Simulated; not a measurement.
# C³⁺ in [He] 2s1: an all-electron calculation

Aim: the levels, the sizes of the orbitals and the parts of the energy of the carbon ion C3+.

Program: a radial shooting solver on a logarithmic mesh, Libxc functionals. Level of theory: non-relativistic Kohn-Sham, PBEsol, spin-unpolarised, spherical densities, point nucleus. These are calculated values, not measurements, unless marked.

### 1 The system

- element: carbon (Z = 6)
- charge: +3
- electrons: 3
- configuration: [He] 2s1

Outer shells as boxes (Hund's rule):

C³⁺
```
[He] core
2s [↑ ]
```

### 2 The calculation

The run's settings:

```text
Z 6
configuration [He] 2s1 2p0 3s0 3d0
relativity non-relativistic
functional pbe_sol,pbe_sol
spin unpolarised
nucleus point
```

Command:

```
$ python run_ks.py task.json out
```

This one command runs every case of the session in turn.

**Question.** What will this run give?

The runs gave:

```
                        quantity                value
                    total energy    -34.53568 hartree
exchange-correlation share of it              10.83 %
                            −T/E               0.9978
          highest occupied level       2s, -55.808 eV
    most extended occupied level  2s, <r> = 1.29 bohr
 radius at density 0.001 e/bohr³            2.46 bohr
    maxima of the radial density                    2
         ionisation energy, NIST     64.494 (exp.) eV
```

The radial density shows 2 maxima for 2 occupied principal shells. −T/E = 0.9978, near the virial value of 1. Minus the highest eigenvalue, 55.808 eV, is 87 % of the tabulated ionisation energy (64.494 eV); the potential of a semilocal functional falls off too fast, so its top eigenvalue is too shallow. Spin polarisation and multiplet splitting are left out.

**Sources of the measured values.**

NIST reports: ionisation energy of C³⁺ 64.4935 eV.

Timing: the run behind this needed 0.05 s of wall time on one thread of Arm Neoverse N1. The host was shared, so the time is rough.
